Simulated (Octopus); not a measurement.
# AlCl (aluminium monochloride), step by step

We compute energy and forces (PZ81 LDA), then the response to a field (PZ81 LDA) of AlCl (aluminium monochloride). 

Program for the calculation: Octopus 16.4.

25 further runs of the same task are left out: 25 set aside as unsound or not needed.

**Experimental background.**

For the free AlCl molecule, ultraviolet absorption in laser-ablated gas cooled by helium puts the A¹Π(v′=0) ← X¹Σ⁺(v=0) Q branch of Al³⁵Cl, a peak of overlapping lines, at 38237.4877 ± 0.0005 cm⁻¹ [1]. Laser-induced fluorescence in a cryogenic buffer-gas beam used the same Q transitions, at a nominal wavelength of 261.5 nm [2]. A Dunham fit to the absorption data, which cover only the 0–0 and 1–1 bands, gives a minimum-to-minimum energy Tₑ of 38253.22 ± 0.02 cm⁻¹ [1]. The Q-branch peak lies about 16 cm⁻¹ below this, chiefly because the zero-point energy is smaller in the A state.

For the A state, the fit gives harmonic frequencies ωₑ of 452.54 ± 0.05 cm⁻¹ (Al³⁵Cl) and 447.19 ± 0.05 cm⁻¹ (Al³⁷Cl) [1]; anharmonicity puts the fundamentals about 11 cm⁻¹ lower. The rotational constants Bₑ are 0.24535 ± 0.00002 and 0.23958 ± 0.00002 cm⁻¹, respectively [1]. The equilibrium bond length is reported as 2.1220 Å [1], but Bₑ implies a bond about 0.002 Å longer, so the third decimal is doubtful.

For the a³Π₁ state, two experimental Tₑ values quoted from earlier work are 24593.84 and 24855.46 cm⁻¹ [1]. Their difference is close to the zero-point energy of the triplet state, so the higher value may refer to its v=0 level, counted from the ground-state minimum, rather than to its own minimum. The same two experiments give a³Π₁–a³Π₀ splittings of 65.84 and 62.36 cm⁻¹, and a³Π₂–a³Π₁ splittings of 64.16 and 64.29 cm⁻¹ [1]; the spread is thus much larger for the lower interval.

Sources

[1] "Spectroscopy on the $A^1\Pi \leftarrow X^1\Sigma^+$ Transition of Buffer-Gas Cooled AlCl" (2021, arXiv:2105.01211)
[2] "Low Duty Cycle Pulsed UV Technique for Spectroscopy of Aluminum Monochloride" (2024, arXiv:2406.03483)

This is context; the session makes no direct comparison.

### 1 The system as given

AlCl has 2 atoms, charge 0, and is taken as a singlet. SMILES: `[Al][Cl]`. Geometry: the measured bond length.

Bond lengths: Al1–Cl2 2.130 Å.

### 2 Energy and gradient at PZ81 LDA (scalar, in the pseudopotentials, pseudodojo_pbesol potentials, box margin 5 angstrom, extra states 0, grid spacing 0.241 angstrom, mix field default) (run 1)

The run is started by

```console
$ OMP_NUM_THREADS=1 octopus > gs.log
```

Standard output:

```text
Version                : 16.4
[... 59 lines left out ...]
** Warning:
[... 46 lines left out ...]
** Warning:
[... 32 lines left out ...]
Converged eigenvectors: 0
#  State  Eigenvalue [eV]  Occupation    Error
[... 9 lines left out ...]
Converged eigenvectors: 0
#  State  Eigenvalue [eV]  Occupation    Error
[... 55 lines left out ...]
Converged eigenvectors: 0
#  State  Eigenvalue [eV]  Occupation    Error
[... 9 lines left out ...]
Converged eigenvectors: 0
#  State  Eigenvalue [eV]  Occupation    Error
[... 6 lines left out ...]
Info: SCF converged in   19 iterations
** Warning:
**   Some of the states are not fully converged!
[... 1 line left out ...]
Octopus emitted 3 warnings.
```

Run time: 2.6 s. Hardware: 1 thread of Intel Xeon 6975P-C (Granite Rapids), shared host; peak memory 0.068 GiB.

### 3 The polarisability at PZ81 LDA (scalar, in the pseudopotentials, pseudodojo_pbesol potentials, box margin 5 angstrom, extra states 0, frequencies ev (0) eV, grid spacing 0.241 angstrom) (run 2)

The run is started by

```console
$ OMP_NUM_THREADS=1 octopus > em_resp.log
```

Standard output:

```text
Version                : 16.4
[... 59 lines left out ...]
** Warning:
[... 48 lines left out ...]
** Warning:
[... 11 lines left out ...]
** Warning:
[... 9 lines left out ...]
** Warning:
[... 1 line left out ...]
** Warning:
[... 1 line left out ...]
** Warning:
[... 123 lines left out ...]
Info: SCF for response converged in   12 iterations.
[... 123 lines left out ...]
Info: SCF for response converged in   12 iterations.
[... 133 lines left out ...]
Info: SCF for response converged in   13 iterations.
[... 2 lines left out ...]
Octopus emitted 4 warnings.
[... 3 lines left out ...]
  or contact the octopus developers for details.
```

It took 4.8 s on 1 thread of Intel Xeon 6975P-C (Granite Rapids), shared host; peak memory 0.079 GiB.

### 4 Summary of results

| quantity | value |
| --- | --- |
| run 1, PZ81 LDA: total energy | -18.67248 Eh |
| run 1, PZ81 LDA: dipole moment | 1.48 D |
| run 1, PZ81 LDA: HOMO energy | -6.10 eV |
| run 1, PZ81 LDA: largest force on an atom | 0.245 eV/Å |
| run 2, PZ81 LDA: mean static polarisability | 54.6 bohr³ |
